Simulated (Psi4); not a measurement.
# A workflow on O2 (SMILES O=O)

Wanted: a geometry optimisation (triplet O2, UM06-2X/cc-pVDZ), then a single-point energy (doublet [O2]+, UM06-2X/cc-pVDZ), then a geometry optimisation (doublet [O2]+, UM06-2X/cc-pVDZ), then a single-point energy (triplet O2, UM06-2X/cc-pVDZ) of O2. 

Program for the calculation: Psi4 1.11.

**Measured values to compare with.**

From NIST CCCBDB, for the gas: adiabatic ionisation energy 12.07 eV.

From Huber and Herzberg, Constants of Diatomic Molecules, for the gas: bond length 1.20752 Å.

The runs below are set against these values where they give the same quantity.

## Step 1: Starting point

The species is O2 (2 atoms), meant as a triplet with charge 0. SMILES: `O=O`. The shape is that of a GFN2-xTB optimisation. The run starts from this shape.

Bond lengths: O1–O2 1.210 Å.

## Step 2: A geometry optimisation at UM06-2X/cc-pVDZ (density fitting) (run 1)

Contents of input.inp:

```
memory 1600 MB

molecule {
  0 3
  O
  O 1 1.210082
}

set {
  basis cc-pVDZ
  reference uks
}

e_tot = opt("m06-2x")
```

Launch:

```
$ psi4 -i input.inp -o input.out -n 1
```

input.out:

```text
Psi4 1.11 release

gradient() will perform analytic gradient computation.

   => Loading Basis Set <=

    Name: CC-PVDZ
    Role: ORBITAL
    Keyword: BASIS

         ---------------------------------------------------------
                                   SCF
                              UKS Reference
                        1 Threads,   1525 MiB Core
         ---------------------------------------------------------

  ==> Geometry <==

    Molecular point group: d2h
    Full point group: D_inf_h

    Geometry (in Angstrom), charge = 0, multiplicity = 3:

       Center              X                  Y                   Z               Mass
    ------------   -----------------  -----------------  -----------------  -----------------
         O            0.000000000000     0.000000000000    -0.605041000000    15.994914619570
         O            0.000000000000     0.000000000000     0.605041000000    15.994914619570

  Running in d2h symmetry.

  Rotational constants: A = ************  B =      1.43951  C =      1.43951 [cm^-1]
  Rotational constants: A = ************  B =  43155.45175  C =  43155.45175 [MHz]
  Nuclear repulsion =   27.987641732444576

  Charge       = 0
  Multiplicity = 3
  Electrons    = 16
  Nalpha       = 9
  Nbeta        = 7

  ==> Algorithm <==

  SCF Algorithm Type is DF.
  DIIS enabled.
  MOM disabled.
  Fractional occupation disabled.
  Guess Type is SAD.
  Energy threshold   = 1.00e-08
  Density threshold  = 1.00e-08
  Integral threshold = 1.00e-12

  ==> Primary Basis <==

  Basis Set: CC-PVDZ
    Blend: CC-PVDZ
    Number of shells: 12
    Number of basis functions: 28
    Number of Cartesian functions: 30
    Spherical Harmonics?: true
    Max angular momentum: 2

  ==> DFT Potential <==

   => LibXC <=

    Version 7.1.2

   => Composite Functional: M06-2X <=

    Deriv               =              1
    GGA                 =           TRUE
    Meta                =           TRUE

    Exchange Hybrid     =           TRUE
    MP2 Hybrid          =          FALSE

   => Exchange Functionals <=

    1.0000   XC_HYB_MGGA_X_M06_2X

   => Exact (HF) Exchange <=

    0.5400               HF

   => Correlation Functionals <=

    1.0000   XC_MGGA_C_M06_2X

   => LibXC Density Thresholds  <==

    XC_MGGA_C_M06_2X:  1.00E-12
    XC_HYB_MGGA_X_M06_2X:  1.00E-15

   => Molecular Quadrature <=

    Radial Scheme          =       TREUTLER
    Pruning Scheme         =           NONE
    Nuclear Scheme         =       TREUTLER

    Blocking Scheme        =         OCTREE
    BS radius alpha        =              1
    Pruning alpha          =              1
    Radial Points          =             75
    Spherical Points       =            302
    Total Points           =          41436
    Total Blocks           =            362
    Max Points             =            255
    Max Functions          =             28
    Weights Tolerance      =       1.00E-15

   => Loading Basis Set <=

    Name: (CC-PVDZ AUX)
    Role: JKFIT
    Keyword: DF_BASIS_SCF

  ==> Integral Setup <==

  DFHelper Memory: AOs need 0.001 GiB; user supplied 1.034 GiB.
  SCF_SUBTYPE=INCORE selected. In-core MEM_DF algorithm will be used.
  Using in-core AOs.

  ==> MemDFJK: Density-Fitted J/K Matrices <==

    J tasked:                   Yes
    K tasked:                   Yes
    wK tasked:                   No
    Memory [MiB]:              1058
    Algorithm:                 Core
    Schwarz Cutoff:           1E-12
    Mask sparsity (%):       0.0000
    Fitting Condition:        1E-10

   => Auxiliary Basis Set <=

  Basis Set: (CC-PVDZ AUX)
    Blend: CC-PVDZ-JKFIT
    Number of shells: 48
    Number of basis functions: 140
    Number of Cartesian functions: 162
    Spherical Harmonics?: true
    Max angular momentum: 3

  Cached 100.0% of DFT collocation blocks in 0.083 [GiB].

  Minimum eigenvalue in the overlap matrix is 3.0576472690E-02.
  Reciprocal condition number of the overlap matrix is 1.1945333949E-02.
    Using symmetric orthogonalization.

  ==> Pre-Iterations <==

  SCF Guess: Superposition of Atomic Densities via on-the-fly atomic UHF (no occupation information).

   -------------------------
    Irrep   Nso     Nmo
   -------------------------
     Ag         7       7
     B1g        1       1
     B2g        3       3
     B3g        3       3
     Au         1       1
     B1u        7       7
     B2u        3       3
     B3u        3       3
   -------------------------
    Total      28      28
   -------------------------

  ==> Iterations <==

                           Total Energy        Delta E     RMS |[F,P]|

   @DF-UKS iter SAD:  -149.77687317243561   -1.49777e+02   0.00000e+00
   @DF-UKS iter   1:  -150.25957483504590   -4.82702e-01   1.73672e-02 ADIIS/DIIS
   @DF-UKS iter   2:  -150.27525881437069   -1.56840e-02   5.28965e-03 ADIIS/DIIS
   @DF-UKS iter   3:  -150.27646249206251   -1.20368e-03   9.78184e-04 ADIIS/DIIS
   @DF-UKS iter   4:  -150.27655172260069   -8.92305e-05   3.77679e-04 ADIIS/DIIS
   @DF-UKS iter   5:  -150.27656000982091   -8.28722e-06   3.62624e-05 DIIS
   @DF-UKS iter   6:  -150.27656013213118   -1.22310e-07   1.37113e-06 DIIS
   @DF-UKS iter   7:  -150.27656013228216   -1.50976e-10   1.19466e-07 DIIS
   @DF-UKS iter   8:  -150.27656013228338   -1.22213e-12   8.68577e-09 DIIS
  Energy and wave function converged.

  ==> Post-Iterations <==

   Electrons on quadrature grid:
      Nalpha   =    8.9999999593 ; deviation = -4.070e-08
      Nbeta    =    7.0000001559 ; deviation = 1.559e-07
      Ntotal   =   16.0000001152 ; deviation = 1.152e-07

[... 1 line left out ...]
   @S^2 Expected:                2.000000000E+00
[... 1 line left out ...]
   @S   Expected:                1.000000000E+00
[... 37 lines left out ...]
    Final Occupation by Irrep:
[... 10 lines left out ...]
    Nuclear Repulsion Energy =             27.9876417324445761
[... 1 line left out ...]
    Two-Electron Energy =                  91.5903734585893119
[... 1 line left out ...]
    Empirical Dispersion Energy =           0.0000000000000000
[... 1 line left out ...]
    Total Energy =                       -150.2765601322833788
[... 24 lines left out ...]
 Dipole Y            :          0.0000000            0.0000000            0.0000000
[... 71 lines left out ...]
    Weights Tolerance      =       1.00E-15
[... 35 lines left out ...]
	Measures of convergence in internal coordinates in au.
[... 6 lines left out ...]
	  Convergence Criteria     1.00e-06 *    3.00e-04 *             o    1.20e-03 *             o~
[... 118 lines left out ...]
                           Total Energy        Delta E     RMS |[F,P]|
[... 2 lines left out ...]
   @DF-UKS iter   1:  -150.27709018931080    1.90565e-02   8.70765e-04 ADIIS/DIIS
[... 1 line left out ...]
   @DF-UKS iter   3:  -150.27712039723994   -3.85033e-06   4.43402e-05 DIIS
[... 1 line left out ...]
   @DF-UKS iter   5:  -150.27712050438120   -2.92528e-09   4.43321e-07 DIIS
[... 1 line left out ...]
   @DF-UKS iter   7:  -150.27712050439843   -3.69482e-13   3.85599e-09 DIIS
[... 9 lines left out ...]
   @Spin Contamination Metric:   8.894288945E-03
[... 1 line left out ...]
   @S^2 Observed:                2.008894289E+00
[... 1 line left out ...]
   @S   Observed:                1.000000000E+00
[... 8 lines left out ...]
  @DF-UKS Final Energy:  -150.27712050439843
[... 4 lines left out ...]
    One-Electron Energy =                -262.4329631201452457
[... 1 line left out ...]
    DFT Exchange-Correlation Energy =      -8.1749385420373279
[... 1 line left out ...]
    VV10 Nonlocal Energy =                  0.0000000000000000
[... 24 lines left out ...]
 Dipole X            :          0.0000000            0.0000000            0.0000000
[... 1 line left out ...]
 Dipole Z            :          0.0000000            0.0000000            0.0000000
[... 73 lines left out ...]
	                                 ==> Convergence Check <==
[... 6 lines left out ...]
	   Step    Total Energy     Delta E     Max Force     RMS Force      Max Disp      RMS Disp
[... 62 lines left out ...]
    Weights Tolerance      =       1.00E-15
[... 21 lines left out ...]
   @DF-UKS iter   0:  -150.27961774641923   -1.50280e+02   6.68895e-04
[... 1 line left out ...]
   @DF-UKS iter   2:  -150.27712823241865   -4.48877e-07   3.92139e-05 DIIS
[... 1 line left out ...]
   @DF-UKS iter   4:  -150.27712829968505   -1.79125e-09   8.69595e-07 DIIS
[... 1 line left out ...]
   @DF-UKS iter   6:  -150.27712829973530   -3.41061e-13   7.79367e-09 DIIS
[... 9 lines left out ...]
   @Spin Contamination Metric:   8.861093280E-03
[... 1 line left out ...]
   @S^2 Observed:                2.008861093E+00
[... 1 line left out ...]
   @S   Observed:                1.000000000E+00
[... 1 line left out ...]
    Orbital Energies [Eh]
    ---------------------

    Alpha Occupied:

       1Ag   -19.785575     1B1u  -19.785237     2Ag    -1.456071
       2B1u   -0.950158     1B2u   -0.663973     1B3u   -0.663973
       3Ag    -0.632425     1B3g   -0.382538     1B2g   -0.382538

    Alpha Virtual:

       3B1u    0.307701     4B1u    0.874638     2B3u    0.884538
       2B2u    0.884538     4Ag     0.962224     2B2g    1.000617
       2B3g    1.000617     5Ag     1.124550     5B1u    1.745621
       3B2u    2.128578     3B3u    2.128578     6Ag     2.385121
       1B1g    2.385459     6B1u    2.700907     1Au     2.701148
       7Ag     2.899597     3B2g    3.368131     3B3g    3.368131
       7B1u    3.817662

    Beta Occupied:

       1Ag   -19.761406     1B1u  -19.760720     2Ag    -1.384971
       2B1u   -0.844093     3Ag    -0.580198     1B2u   -0.531533
       1B3u   -0.531533

    Beta Virtual:

       1B3g   -0.035246     1B2g   -0.035246     3B1u    0.347324
       4B1u    0.891248     2B3u    0.943265     2B2u    0.943265
       4Ag     0.966133     2B2g    1.057235     2B3g    1.057235
       5Ag     1.149057     5B1u    1.778894     3B2u    2.177620
       3B3u    2.177620     6Ag     2.437137     1B1g    2.437173
       6B1u    2.767611     1Au     2.767656     7Ag     2.931427
       3B3g    3.403876     3B2g    3.403876     7B1u    3.842994

    Final Occupation by Irrep:
             Ag   B1g   B2g   B3g    Au   B1u   B2u   B3u
    DOCC [     3,    0,    0,    0,    0,    2,    1,    1 ]
    SOCC [     0,    0,    1,    1,    0,    0,    0,    0 ]
    NA   [     3,    0,    1,    1,    0,    2,    1,    1 ]
    NB   [     3,    0,    0,    0,    0,    2,    1,    1 ]

  @DF-UKS Final Energy:  -150.27712829973530

   => Energetics <=

    Nuclear Repulsion Energy =             28.4262067383279664
    One-Electron Energy =                -262.5307730254010039
    Two-Electron Energy =                  92.0032727555407916
    DFT Exchange-Correlation Energy =      -8.1758347682030728
    Empirical Dispersion Energy =           0.0000000000000000
    VV10 Nonlocal Energy =                  0.0000000000000000
    Total Energy =                       -150.2771282997352955

  UHF NO Occupations:
  HONO-2 :    1B2u 1.9981998
  HONO-1 :    1B3g 1.0000000
  HONO-0 :    1B2g 1.0000000
  LUNO+0 :    2B3u 0.0018002
  LUNO+1 :    2B2u 0.0018002
  LUNO+2 :    3B1u 0.0005734
  LUNO+3 :    4 Ag 0.0002207

Computation Completed

Properties will be evaluated at   0.000000,   0.000000,   0.000000 [a0]

Properties computed using the SCF density matrix

 Multipole Moments:

 ------------------------------------------------------------------------------------
     Multipole            Electronic (a.u.)      Nuclear  (a.u.)        Total (a.u.)
 ------------------------------------------------------------------------------------

 L = 1.  Multiply by 2.5417464519 to convert [e a0] to [Debye]
 Dipole X            :          0.0000000            0.0000000            0.0000000
 Dipole Y            :          0.0000000            0.0000000            0.0000000
 Dipole Z            :          0.0000000            0.0000000            0.0000000
 Magnitude           :                                                    0.0000000

 ------------------------------------------------------------------------------------

	total time  =          3 seconds =       0.05 minutes

         ------------------------------------------------------------
                                   SCF GRAD
         ------------------------------------------------------------

  ==> Geometry <==

    Molecular point group: d2h
    Full point group: D_inf_h

    Geometry (in Angstrom), charge = 0, multiplicity = 3:

       Center              X                  Y                   Z               Mass
    ------------   -----------------  -----------------  -----------------  -----------------
         O            0.000000000000     0.000000000000    -0.595706310635    15.994914619570
         O            0.000000000000     0.000000000000     0.595706310635    15.994914619570

  Nuclear repulsion =   28.426206738327966

   => Molecular Quadrature <=

    Radial Scheme          =       TREUTLER
    Pruning Scheme         =           NONE
    Nuclear Scheme         =       TREUTLER

    Blocking Scheme        =         OCTREE
    BS radius alpha        =              1
    Pruning alpha          =              1
    Radial Points          =             75
    Spherical Points       =            302
    Total Points           =          41434
    Total Blocks           =            360
    Max Points             =            255
    Max Functions          =             28
    Weights Tolerance      =       1.00E-15

  -Total Gradient:
     Atom            X                  Y                   Z
    ------   -----------------  -----------------  -----------------
       1        0.000000000000     0.000000000000     0.000246858358
       2        0.000000000000     0.000000000000    -0.000246858358

	total time  =          0 seconds =       0.00 minutes

    			-----------------------------------------

    			 OPTKING 3.0: for geometry optimizations

    			        with contributions from

    			-----------------------------------------

	                            ===> Fragment 1 <==

	 Z (Atomic Numbers)          Masses                          Geom
	       8.000000            15.994915          0.00000000  0.00000000 -1.12572178
	       8.000000            15.994915          0.00000000  0.00000000  1.12572178

	 - Coordinate -           - BOHR/RAD -       - ANG/DEG -
	 R(1,2)           =         2.251444           1.191413

	        --- Internal Coordinate Step in ANG or DEG, aJ/ANG or AJ/DEG ---
	-------------------------------------------------------------------------------
	           Coordinate      Previous         Force          Change          New
	           ----------      --------        ------          ------        ------
	               R(1,2)       1.19141        0.00203        0.00015       1.19156
	-------------------------------------------------------------------------------

	                                 ==> Convergence Check <==

	Measures of convergence in internal coordinates in au.

	Criteria marked as inactive (o), active & met (*), and active & unmet ( ).

	----------------------------------------------------------------------------------------------
	   Step    Total Energy     Delta E     Max Force     RMS Force      Max Disp      RMS Disp
	----------------------------------------------------------------------------------------------
	  Convergence Criteria     1.00e-06 *    3.00e-04 *             o    1.20e-03 *             o
	----------------------------------------------------------------------------------------------
	     3    -150.27712830   -7.80e-06      2.47e-04 *    2.47e-04 o    2.77e-04 *    2.77e-04 o  ~
	----------------------------------------------------------------------------------------------

Next Geometry in Ang
	Fragment 1 (Ang)

	    O   0.0000000000   0.0000000000  -0.5957794771
	    O   0.0000000000   0.0000000000   0.5957794771

    Final optimized geometry and variables:
    Molecular point group: d2h
    Full point group: D_inf_h

    Geometry (in Angstrom), charge = 0, multiplicity = 3:

    O
    O             1    1.191413

    Psi4 run time: 0:00:11.34

[set-up sections that repeat, and orbital energies of the middle runs, are left out above]
```

On the terminal:

```text
Optimizer: Optimization complete!
```

Wall time 14 s (1 thread of AMD EPYC 7R43 (Zen 3), shared host); peak memory 0.31 GiB.

The path in brief:

```csv
step,energy from the first frame kept (eV),largest force (eV/Å)
0,0.0000,1.6068
1,-0.0152,0.1839
2,-0.0155,0.0127
```

After the run. Bond lengths: O1–O2 1.191 Å.

## Step 3: The doublet cation: a single-point energy at UM06-2X/cc-pVDZ (density fitting) (run 2)

Contents of calc.inp:

```
memory 1600 MB

molecule {
  1 2
  O      0.508955    -0.164660     0.262142
  O     -0.508955     0.164660    -0.262142
}

set basis cc-pVDZ
set reference uks

energy_value, wavefunction = energy('m06-2x', return_wfn=True)
```

Launch:

```
$ psi4 -i calc.inp -o calc.out -n 1
```

calc.out (excerpt; [...] marks lines left out):

```text
[...]
  Running in d2h symmetry.
[...]
  Nuclear repulsion =   28.426185620578540
[...]
  Multiplicity = 2
[...]
  Nalpha       = 8
  Nbeta        = 7
[...]
    Number of basis functions: 28
[...]
   @DF-UKS iter   1:  -149.74034236358813    8.42834e-02   3.48875e-02 DIIS/ADIIS
[...]
   @DF-UKS iter   7:  -149.80419221554473   -2.80266e-10   2.10891e-07 DIIS
[...]
   @S^2 Observed:                7.533239565E-01
[...]
  @DF-UKS Final Energy:  -149.80419221554473
   => Energetics <=
    Nuclear Repulsion Energy =             28.4261856205785399
    One-Electron Energy =                -254.7490088277985194
    Two-Electron Energy =                  84.4458208067196949
    DFT Exchange-Correlation Energy =      -7.9271898150444144
    Empirical Dispersion Energy =           0.0000000000000000
    VV10 Nonlocal Energy =                  0.0000000000000000
    Total Energy =                       -149.8041922155447025
[...]
```

Wall time 5.1 s (1 thread of AMD EPYC 7R43 (Zen 3), shared host); peak memory 0.28 GiB.

(Part 1 of 2 ends here.)
